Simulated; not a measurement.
# SiNF (triplet): PBE, r2SCAN, PBE0, B3LYP, wB97X-V over vertical spin and charge gaps and displaced geometries, cc-pVDZ, part 2 of 3

Gaussian basis; cc-pVDZ, all electrons in the functionals. The steps go on from the part before.

### Step 16. PBE0, charge 0, triplet

File in.yaml:

```yaml
crystal:
  periodic: [false, false, false]
  atoms:
    - {symbol: F, position_ang: [0.000000, 0.363379, 1.250957]}
    - {symbol: N, position_ang: [0.000000, 0.458595, -1.488424]}
    - {symbol: Si, position_ang: [0.000000, -0.474516, -0.103907]}
basis:
  gaussian: {orbitals: cc-pVDZ}
magnetization: {spin_polarized: true, initial_magnetization: 2}
hamiltonian: {xc: {name: PBE0}}
output: {forces: true, orbitals: {seedname: orbitals}}
```

Command:

```sh
$ dft run in.yaml --threads 1 --pin off --events-out ev --progress --plain --max-ram 2393MiB
```

What it wrote:

```text
Functional definition: PBE0
  name "PBE0"
  cite "Adamo & Barone, J. Chem. Phys. 110, 6158 (1999) doi:10.1063/1.478522"
  cite "Perdew, Burke & Ernzerhof, Phys. Rev. Lett. 77, 3865 (1996) doi:10.1103/PhysRevLett.77.3865"
  parent pbe
  parameter a = 0.25
  parameter kappa = 0.804
  parameter beta = 0.06672455060314922
  exchange = (1 - a)*pbe_x(kappa = kappa, mu = beta*pi^2/3) + a*exact_x
  correlation = pbe_c(beta = beta)
450 factors; integrals over basis functions are off by at most 6.4e-4 eV
mean field evaluation 1: about -12068.4861 eV, gradient 3.3e1 eV
mean field evaluation 2: about -12036.8017 eV, gradient 7.5e1 eV
mean field evaluation 4: about -12073.6014 eV, gradient 7.1e0 eV
mean field evaluation 8: about -12073.8614 eV, gradient 8.5e-1 eV
mean field evaluation 16: about -12073.8691 eV, gradient 3.7e-3 eV
mean field evaluation 32: about -12073.8068 eV, gradient 3.4e-1 eV
mean field -12073.86911442 eV, -443.7065059924 hartree, gradient 7.8e-6 eV, S^2 2.018890; 2 other end points of the search recorded, 0 dependent functions left out
the calculation of the forces begins
reference -12073.86913186 eV, -443.7065066335 hartree; 16, 14 occupied and 30, 32 virtual orbitals, 450 factors
Total energy: -12073.86913186 eV, -443.7065066335 hartree
Atom 0 at     0.000000     0.363379     1.250957 Å, force    -0.000000     1.053069     1.620902 eV/Å
Atom 1 at     0.000000     0.458595    -1.488424 Å, force    -0.000000     0.494436    -0.660087 eV/Å
Atom 2 at     0.000000    -0.474516    -0.103907 Å, force     0.000000    -1.547505    -0.960816 eV/Å
Dipole moment:    -0.000000    -0.372710     0.165682 e Å
```

It took 2.7 s on 1 thread of Arm Neoverse V1, shared host.

From the report: ⟨S²⟩ of the determinant 2.019 (pure triplet: 2.00).

### Step 17. PBE0, charge 0, singlet

in.yaml, as its differences from that of step 16:

```diff
@@ -8,4 +8,4 @@
   gaussian: {orbitals: cc-pVDZ}
-magnetization: {spin_polarized: true, initial_magnetization: 2}
+magnetization: {spin_polarized: true, initial_magnetization: 0}
 hamiltonian: {xc: {name: PBE0}}
-output: {forces: true, orbitals: {seedname: orbitals}}
+output: {orbitals: {seedname: orbitals}}
```

The command is unchanged.

What it wrote, cut to the lines that bear on the results:

```text
Functional definition: PBE0
  name "PBE0"
  cite "Adamo & Barone, J. Chem. Phys. 110, 6158 (1999) doi:10.1063/1.478522"
  cite "Perdew, Burke & Ernzerhof, Phys. Rev. Lett. 77, 3865 (1996) doi:10.1103/PhysRevLett.77.3865"
  parent pbe
[...]
450 factors; integrals over basis functions are off by at most 6.4e-4 eV
[...]
mean field -12073.87002926 eV, -443.7065396121 hartree, gradient 2.6e-5 eV, S^2 0.867965; 8 other end points of the search recorded, 0 dependent functions left out
reference -12073.87004681 eV, -443.7065402571 hartree; 15, 15 occupied and 31, 31 virtual orbitals, 450 factors
Total energy: -12073.87004681 eV, -443.7065402571 hartree
```

It took 6 s on 1 thread of Arm Neoverse V1, shared host.

From the report: ⟨S²⟩ of the determinant 0.868 (pure singlet: 0.00). The determinant is far from a pure spin state, so its energy mixes those of several spin states (harmless only where they are near-degenerate, as at dissociation).

From charge 0, triplet: -0.1 kJ/mol.

### Step 18. PBE0, charge 0, quintet

in.yaml, as its differences from that of step 17:

```diff
@@ -8,4 +8,4 @@
   gaussian: {orbitals: cc-pVDZ}
-magnetization: {spin_polarized: true, initial_magnetization: 0}
+magnetization: {spin_polarized: true, initial_magnetization: 4}
 hamiltonian: {xc: {name: PBE0}}
-output: {orbitals: {seedname: orbitals}}
+output: {forces: true, orbitals: {seedname: orbitals}}
```

Same command.

What it wrote:

```text
Functional definition: PBE0
  name "PBE0"
  cite "Adamo & Barone, J. Chem. Phys. 110, 6158 (1999) doi:10.1063/1.478522"
  cite "Perdew, Burke & Ernzerhof, Phys. Rev. Lett. 77, 3865 (1996) doi:10.1103/PhysRevLett.77.3865"
  parent pbe
  parameter a = 0.25
  parameter kappa = 0.804
  parameter beta = 0.06672455060314922
  exchange = (1 - a)*pbe_x(kappa = kappa, mu = beta*pi^2/3) + a*exact_x
  correlation = pbe_c(beta = beta)
450 factors; integrals over basis functions are off by at most 6.4e-4 eV
mean field evaluation 1: about -12069.4953 eV, gradient 1.8e1 eV
mean field evaluation 2: about -12068.4544 eV, gradient 2.6e1 eV
mean field evaluation 4: about -12070.7864 eV, gradient 1.7e0 eV
mean field evaluation 8: about -12070.8962 eV, gradient 1.0e-1 eV
mean field evaluation 16: about -12070.8963 eV, gradient 8.1e-4 eV
mean field -12070.89633964 eV, -443.5972585344 hartree, gradient 3.9e-5 eV, S^2 6.005253; 0 other end points of the search recorded, 0 dependent functions left out
the calculation of the forces begins
reference -12070.89635930 eV, -443.5972592569 hartree; 17, 13 occupied and 29, 33 virtual orbitals, 450 factors
Total energy: -12070.89635930 eV, -443.5972592569 hartree
Atom 0 at     0.000000     0.363379     1.250957 Å, force    -0.000000     1.460086     1.864246 eV/Å
Atom 1 at     0.000000     0.458595    -1.488424 Å, force     0.000000     3.907175    -5.351317 eV/Å
Atom 2 at     0.000000    -0.474516    -0.103907 Å, force    -0.000000    -5.367261     3.487071 eV/Å
Dipole moment:    -0.000000    -0.193928    -0.150084 e Å
```

It took 1.8 s on 1 thread of Arm Neoverse V1, shared host.

From the report: ⟨S²⟩ of the determinant 6.005 (pure quintet: 6.00).

From charge 0, triplet: +286.8 kJ/mol.

### Step 19. PBE0, charge 1, doublet

in.yaml, as its differences from that of step 18:

```diff
@@ -8,4 +8,5 @@
   gaussian: {orbitals: cc-pVDZ}
-magnetization: {spin_polarized: true, initial_magnetization: 4}
+total_charge: 1
+magnetization: {spin_polarized: true, initial_magnetization: 1}
 hamiltonian: {xc: {name: PBE0}}
-output: {forces: true, orbitals: {seedname: orbitals}}
+output: {orbitals: {seedname: orbitals}}
```

Same command.

What it wrote, cut to the lines that bear on the results:

```text
Functional definition: PBE0
  name "PBE0"
  cite "Adamo & Barone, J. Chem. Phys. 110, 6158 (1999) doi:10.1063/1.478522"
  cite "Perdew, Burke & Ernzerhof, Phys. Rev. Lett. 77, 3865 (1996) doi:10.1103/PhysRevLett.77.3865"
  parent pbe
[...]
450 factors; integrals over basis functions are off by at most 6.4e-4 eV
[...]
mean field -12063.76430043 eV, -443.3351609278 hartree, gradient 3.7e-6 eV, S^2 1.570335; 10 other end points of the search recorded, 0 dependent functions left out
reference -12063.76431788 eV, -443.3351615690 hartree; 15, 14 occupied and 31, 32 virtual orbitals, 450 factors
Total energy: -12063.76431788 eV, -443.3351615690 hartree
```

Wall time 13 s (1 thread of Arm Neoverse V1, shared host).

From the report: ⟨S²⟩ of the determinant 1.570 (pure doublet: 0.75). The determinant is far from a pure spin state, so its energy mixes those of several spin states (harmless only where they are near-degenerate, as at dissociation).

From charge 0, triplet: +975.0 kJ/mol.

### Step 20. PBE0, charge 1, quartet

in.yaml, as its differences from that of step 19:

```diff
@@ -9,3 +9,3 @@
 total_charge: 1
-magnetization: {spin_polarized: true, initial_magnetization: 1}
+magnetization: {spin_polarized: true, initial_magnetization: 3}
 hamiltonian: {xc: {name: PBE0}}
```

Same command.

What it wrote, cut to the lines that bear on the results:

```text
Functional definition: PBE0
  name "PBE0"
  cite "Adamo & Barone, J. Chem. Phys. 110, 6158 (1999) doi:10.1063/1.478522"
  cite "Perdew, Burke & Ernzerhof, Phys. Rev. Lett. 77, 3865 (1996) doi:10.1103/PhysRevLett.77.3865"
  parent pbe
[...]
450 factors; integrals over basis functions are off by at most 6.4e-4 eV
[...]
mean field -12063.78661540 eV, -443.3359809878 hartree, gradient 5.9e-5 eV, S^2 3.756857; 0 other end points of the search recorded, 0 dependent functions left out
reference -12063.78663287 eV, -443.3359816298 hartree; 16, 13 occupied and 30, 33 virtual orbitals, 450 factors
Total energy: -12063.78663287 eV, -443.3359816298 hartree
```

It took 1.4 s on 1 thread of Arm Neoverse V1, shared host.

From the report: ⟨S²⟩ of the determinant 3.757 (pure quartet: 3.75).

From charge 0, triplet: +972.8 kJ/mol.

### Step 21. PBE0, displaced geometry v1

File in.yaml:

```yaml
crystal:
  periodic: [false, false, false]
  atoms:
    - {symbol: F, position_ang: [-0.021477, 0.347234, 1.278232]}
    - {symbol: N, position_ang: [-0.022310, 0.426308, -1.472302]}
    - {symbol: Si, position_ang: [0.025654, -0.447493, -0.130398]}
basis:
  gaussian: {orbitals: cc-pVDZ}
magnetization: {spin_polarized: true, initial_magnetization: 2}
hamiltonian: {xc: {name: PBE0}}
output: {forces: true, orbitals: {seedname: orbitals}}
```

The command is unchanged.

What it wrote:

```text
Functional definition: PBE0
  name "PBE0"
  cite "Adamo & Barone, J. Chem. Phys. 110, 6158 (1999) doi:10.1063/1.478522"
  cite "Perdew, Burke & Ernzerhof, Phys. Rev. Lett. 77, 3865 (1996) doi:10.1103/PhysRevLett.77.3865"
  parent pbe
  parameter a = 0.25
  parameter kappa = 0.804
  parameter beta = 0.06672455060314922
  exchange = (1 - a)*pbe_x(kappa = kappa, mu = beta*pi^2/3) + a*exact_x
  correlation = pbe_c(beta = beta)
450 factors; integrals over basis functions are off by at most 6.5e-4 eV
mean field evaluation 1: about -12068.4316 eV, gradient 3.3e1 eV
mean field evaluation 2: about -12040.1933 eV, gradient 7.3e1 eV
mean field evaluation 4: about -12073.5262 eV, gradient 6.7e0 eV
mean field evaluation 8: about -12073.7630 eV, gradient 1.9e-1 eV
mean field evaluation 16: about -12073.7641 eV, gradient 4.1e-4 eV
mean field evaluation 32: about -12073.5487 eV, gradient 3.0e0 eV
mean field -12073.76409657 eV, -443.7026466579 hartree, gradient 5.3e-6 eV, S^2 2.012369; 1 other end points of the search recorded, 0 dependent functions left out
the calculation of the forces begins
reference -12073.76411406 eV, -443.7026473004 hartree; 16, 14 occupied and 30, 32 virtual orbitals, 450 factors
Total energy: -12073.76411406 eV, -443.7026473004 hartree
Atom 0 at    -0.021477     0.347234     1.278232 Å, force    -0.034389     0.585484     0.788534 eV/Å
Atom 1 at    -0.022310     0.426308    -1.472302 Å, force    -0.104734     1.902525    -2.695058 eV/Å
Atom 2 at     0.025654    -0.447493    -0.130398 Å, force     0.139124    -2.488009     1.906524 eV/Å
Dipole moment:     0.021083    -0.373598     0.141946 e Å
```

Run time: 2.5 s. Hardware: 1 thread of Arm Neoverse V1, shared host.

From the report: ⟨S²⟩ of the determinant 2.012 (pure triplet: 2.00).

From charge 0, triplet: +10.1 kJ/mol.

### Step 22. PBE0, displaced geometry v2

File in.yaml:

```yaml
crystal:
  periodic: [false, false, false]
  atoms:
    - {symbol: F, position_ang: [0.078375, 0.372516, 1.246730]}
    - {symbol: N, position_ang: [-0.086499, 0.476105, -1.481058]}
    - {symbol: Si, position_ang: [-0.009878, -0.489429, -0.104721]}
basis:
  gaussian: {orbitals: cc-pVDZ}
magnetization: {spin_polarized: true, initial_magnetization: 2}
hamiltonian: {xc: {name: PBE0}}
output: {forces: true, orbitals: {seedname: orbitals}}
```

Launched as before.

What it wrote:

```text
Functional definition: PBE0
  name "PBE0"
  cite "Adamo & Barone, J. Chem. Phys. 110, 6158 (1999) doi:10.1063/1.478522"
  cite "Perdew, Burke & Ernzerhof, Phys. Rev. Lett. 77, 3865 (1996) doi:10.1103/PhysRevLett.77.3865"
  parent pbe
  parameter a = 0.25
  parameter kappa = 0.804
  parameter beta = 0.06672455060314922
  exchange = (1 - a)*pbe_x(kappa = kappa, mu = beta*pi^2/3) + a*exact_x
  correlation = pbe_c(beta = beta)
450 factors; integrals over basis functions are off by at most 6.4e-4 eV
mean field evaluation 1: about -12068.4650 eV, gradient 3.3e1 eV
mean field evaluation 2: about -12035.6024 eV, gradient 7.6e1 eV
mean field evaluation 4: about -12073.6107 eV, gradient 7.4e0 eV
mean field evaluation 8: about -12073.8904 eV, gradient 9.0e-1 eV
mean field evaluation 16: about -12073.8994 eV, gradient 4.3e-3 eV
mean field evaluation 32: about -12073.8449 eV, gradient 2.7e-1 eV
mean field -12073.89938963 eV, -443.7076185860 hartree, gradient 7.6e-6 eV, S^2 2.021225; 2 other end points of the search recorded, 0 dependent functions left out
the calculation of the forces begins
reference -12073.89940704 eV, -443.7076192258 hartree; 16, 14 occupied and 30, 32 virtual orbitals, 450 factors
Total energy: -12073.89940704 eV, -443.7076192258 hartree
Atom 0 at     0.078375     0.372516     1.246730 Å, force     0.080353     0.777354     1.231357 eV/Å
Atom 1 at    -0.086499     0.476105    -1.481058 Å, force    -0.020952     0.255461    -0.375342 eV/Å
Atom 2 at    -0.009878    -0.489429    -0.104721 Å, force    -0.059401    -1.032815    -0.856016 eV/Å
Dipole moment:     0.006179    -0.386071     0.147498 e Å
```

Wall time 2.8 s (1 thread of Arm Neoverse V1, shared host).

From the report: ⟨S²⟩ of the determinant 2.021 (pure triplet: 2.00).

From charge 0, triplet: -2.9 kJ/mol.

### Step 23. B3LYP, charge 0, triplet

File in.yaml:

```yaml
crystal:
  periodic: [false, false, false]
  atoms:
    - {symbol: F, position_ang: [0.000000, 0.363379, 1.250957]}
    - {symbol: N, position_ang: [0.000000, 0.458595, -1.488424]}
    - {symbol: Si, position_ang: [0.000000, -0.474516, -0.103907]}
basis:
  gaussian: {orbitals: cc-pVDZ}
magnetization: {spin_polarized: true, initial_magnetization: 2}
hamiltonian: {xc: {name: B3LYP}}
```

The command is unchanged.

What it wrote, cut to the lines that bear on the results:

```text
Functional definition: B3LYP
  name "B3LYP"
  cite "Stephens, Devlin, Chabalowski & Frisch, J. Phys. Chem. 98, 11623 (1994) doi:10.1021/j100096a001"
  cite "Becke, Phys. Rev. A 38, 3098 (1988) doi:10.1103/PhysRevA.38.3098"
  cite "Lee, Yang & Parr, Phys. Rev. B 37, 785 (1988) doi:10.1103/PhysRevB.37.785"
  cite "Vosko, Wilk & Nusair, Can. J. Phys. 58, 1200 (1980) doi:10.1139/p80-159"
[...]
450 factors; integrals over basis functions are off by at most 6.4e-4 eV
[...]
mean field -12081.97910426 eV, -444.0045426220 hartree, gradient 7.1e-6 eV, S^2 2.016266; 2 other end points of the search recorded, 0 dependent functions left out
reference -12081.97926697 eV, -444.0045486015 hartree; 16, 14 occupied and 30, 32 virtual orbitals, 450 factors
Total energy: -12081.97926697 eV, -444.0045486015 hartree
```

It took 2.4 s on 1 thread of Arm Neoverse V1, shared host.

From the report: ⟨S²⟩ of the determinant 2.016 (pure triplet: 2.00).

### Step 24. B3LYP, charge 0, singlet

in.yaml, as its differences from that of step 23:

```diff
@@ -8,3 +8,3 @@
   gaussian: {orbitals: cc-pVDZ}
-magnetization: {spin_polarized: true, initial_magnetization: 2}
+magnetization: {spin_polarized: true, initial_magnetization: 0}
 hamiltonian: {xc: {name: B3LYP}}
```

Same command.

What it wrote, cut to the lines that bear on the results:

```text
Functional definition: B3LYP
  name "B3LYP"
  cite "Stephens, Devlin, Chabalowski & Frisch, J. Phys. Chem. 98, 11623 (1994) doi:10.1021/j100096a001"
  cite "Becke, Phys. Rev. A 38, 3098 (1988) doi:10.1103/PhysRevA.38.3098"
  cite "Lee, Yang & Parr, Phys. Rev. B 37, 785 (1988) doi:10.1103/PhysRevB.37.785"
  cite "Vosko, Wilk & Nusair, Can. J. Phys. 58, 1200 (1980) doi:10.1139/p80-159"
[...]
450 factors; integrals over basis functions are off by at most 6.4e-4 eV
[...]
mean field -12081.99087667 eV, -444.0049752499 hartree, gradient 1.2e-5 eV, S^2 0.819673; 7 other end points of the search recorded, 0 dependent functions left out
reference -12081.99103998 eV, -444.0049812516 hartree; 15, 15 occupied and 31, 31 virtual orbitals, 450 factors
Total energy: -12081.99103998 eV, -444.0049812516 hartree
```

Run time: 6 s. Hardware: 1 thread of Arm Neoverse V1, shared host.

From the report: ⟨S²⟩ of the determinant 0.820 (pure singlet: 0.00). The determinant is far from a pure spin state, so its energy mixes those of several spin states (harmless only where they are near-degenerate, as at dissociation).

From charge 0, triplet: -1.1 kJ/mol.

### Step 25. B3LYP, charge 0, quintet

in.yaml, as its differences from that of step 24:

```diff
@@ -8,3 +8,3 @@
   gaussian: {orbitals: cc-pVDZ}
-magnetization: {spin_polarized: true, initial_magnetization: 0}
+magnetization: {spin_polarized: true, initial_magnetization: 4}
 hamiltonian: {xc: {name: B3LYP}}
```

Same command.

What it wrote, cut to the lines that bear on the results:

```text
Functional definition: B3LYP
  name "B3LYP"
  cite "Stephens, Devlin, Chabalowski & Frisch, J. Phys. Chem. 98, 11623 (1994) doi:10.1021/j100096a001"
  cite "Becke, Phys. Rev. A 38, 3098 (1988) doi:10.1103/PhysRevA.38.3098"
  cite "Lee, Yang & Parr, Phys. Rev. B 37, 785 (1988) doi:10.1103/PhysRevB.37.785"
  cite "Vosko, Wilk & Nusair, Can. J. Phys. 58, 1200 (1980) doi:10.1139/p80-159"
[...]
450 factors; integrals over basis functions are off by at most 6.4e-4 eV
[...]
mean field -12078.74173717 eV, -443.8855715758 hartree, gradient 1.5e-5 eV, S^2 6.005127; 0 other end points of the search recorded, 0 dependent functions left out
reference -12078.74189980 eV, -443.8855775522 hartree; 17, 13 occupied and 29, 33 virtual orbitals, 450 factors
Total energy: -12078.74189980 eV, -443.8855775522 hartree
```

It took 1.4 s on 1 thread of Arm Neoverse V1, shared host.

From the report: ⟨S²⟩ of the determinant 6.005 (pure quintet: 6.00).

From charge 0, triplet: +312.4 kJ/mol.

### Step 26. B3LYP, charge 1, doublet

in.yaml, as its differences from that of step 25:

```diff
@@ -8,3 +8,4 @@
   gaussian: {orbitals: cc-pVDZ}
-magnetization: {spin_polarized: true, initial_magnetization: 4}
+total_charge: 1
+magnetization: {spin_polarized: true, initial_magnetization: 1}
 hamiltonian: {xc: {name: B3LYP}}
```

Same command.

What it wrote, cut to the lines that bear on the results:

```text
Functional definition: B3LYP
  name "B3LYP"
  cite "Stephens, Devlin, Chabalowski & Frisch, J. Phys. Chem. 98, 11623 (1994) doi:10.1021/j100096a001"
  cite "Becke, Phys. Rev. A 38, 3098 (1988) doi:10.1103/PhysRevA.38.3098"
  cite "Lee, Yang & Parr, Phys. Rev. B 37, 785 (1988) doi:10.1103/PhysRevB.37.785"
  cite "Vosko, Wilk & Nusair, Can. J. Phys. 58, 1200 (1980) doi:10.1139/p80-159"
[...]
450 factors; integrals over basis functions are off by at most 6.4e-4 eV
[...]
mean field -12071.80751991 eV, -443.6307437918 hartree, gradient 2.7e-6 eV, S^2 1.516719; 11 other end points of the search recorded, 0 dependent functions left out
reference -12071.80767658 eV, -443.6307495492 hartree; 15, 14 occupied and 31, 32 virtual orbitals, 450 factors
Total energy: -12071.80767658 eV, -443.6307495492 hartree
```

It took 12 s on 1 thread of Arm Neoverse V1, shared host.

From the report: ⟨S²⟩ of the determinant 1.517 (pure doublet: 0.75). The determinant is far from a pure spin state, so its energy mixes those of several spin states (harmless only where they are near-degenerate, as at dissociation).

From charge 0, triplet: +981.4 kJ/mol.

### Step 27. B3LYP, charge 1, quartet

in.yaml, as its differences from that of step 26:

```diff
@@ -9,3 +9,3 @@
 total_charge: 1
-magnetization: {spin_polarized: true, initial_magnetization: 1}
+magnetization: {spin_polarized: true, initial_magnetization: 3}
 hamiltonian: {xc: {name: B3LYP}}
```

Launched as before.

What it wrote, cut to the lines that bear on the results:

```text
Functional definition: B3LYP
  name "B3LYP"
  cite "Stephens, Devlin, Chabalowski & Frisch, J. Phys. Chem. 98, 11623 (1994) doi:10.1021/j100096a001"
  cite "Becke, Phys. Rev. A 38, 3098 (1988) doi:10.1103/PhysRevA.38.3098"
  cite "Lee, Yang & Parr, Phys. Rev. B 37, 785 (1988) doi:10.1103/PhysRevB.37.785"
  cite "Vosko, Wilk & Nusair, Can. J. Phys. 58, 1200 (1980) doi:10.1139/p80-159"
[...]
450 factors; integrals over basis functions are off by at most 6.4e-4 eV
[...]
mean field -12071.80215535 eV, -443.6305466477 hartree, gradient 7.0e-5 eV, S^2 3.756238; 0 other end points of the search recorded, 0 dependent functions left out
reference -12071.80230991 eV, -443.6305523277 hartree; 16, 13 occupied and 30, 33 virtual orbitals, 450 factors
Total energy: -12071.80230991 eV, -443.6305523277 hartree
```

Wall time 1.4 s (1 thread of Arm Neoverse V1, shared host).

From the report: ⟨S²⟩ of the determinant 3.756 (pure quartet: 3.75).

From charge 0, triplet: +981.9 kJ/mol.

### Step 28. B3LYP, displaced geometry v1

File in.yaml:

```yaml
crystal:
  periodic: [false, false, false]
  atoms:
    - {symbol: F, position_ang: [-0.021477, 0.347234, 1.278232]}
    - {symbol: N, position_ang: [-0.022310, 0.426308, -1.472302]}
    - {symbol: Si, position_ang: [0.025654, -0.447493, -0.130398]}
basis:
  gaussian: {orbitals: cc-pVDZ}
magnetization: {spin_polarized: true, initial_magnetization: 2}
hamiltonian: {xc: {name: B3LYP}}
```

Launched as before.

What it wrote, cut to the lines that bear on the results:

```text
Functional definition: B3LYP
  name "B3LYP"
  cite "Stephens, Devlin, Chabalowski & Frisch, J. Phys. Chem. 98, 11623 (1994) doi:10.1021/j100096a001"
  cite "Becke, Phys. Rev. A 38, 3098 (1988) doi:10.1103/PhysRevA.38.3098"
  cite "Lee, Yang & Parr, Phys. Rev. B 37, 785 (1988) doi:10.1103/PhysRevB.37.785"
  cite "Vosko, Wilk & Nusair, Can. J. Phys. 58, 1200 (1980) doi:10.1139/p80-159"
[...]
450 factors; integrals over basis functions are off by at most 6.5e-4 eV
[...]
mean field -12081.86374616 eV, -444.0003032899 hartree, gradient 6.3e-6 eV, S^2 2.011190; 2 other end points of the search recorded, 0 dependent functions left out
reference -12081.86390869 eV, -444.0003092630 hartree; 16, 14 occupied and 30, 32 virtual orbitals, 450 factors
Total energy: -12081.86390869 eV, -444.0003092630 hartree
```

Run time: 2.3 s. Hardware: 1 thread of Arm Neoverse V1, shared host.

From the report: ⟨S²⟩ of the determinant 2.011 (pure triplet: 2.00).

From charge 0, triplet: +11.1 kJ/mol.

(Continued in part 3 of 3.)
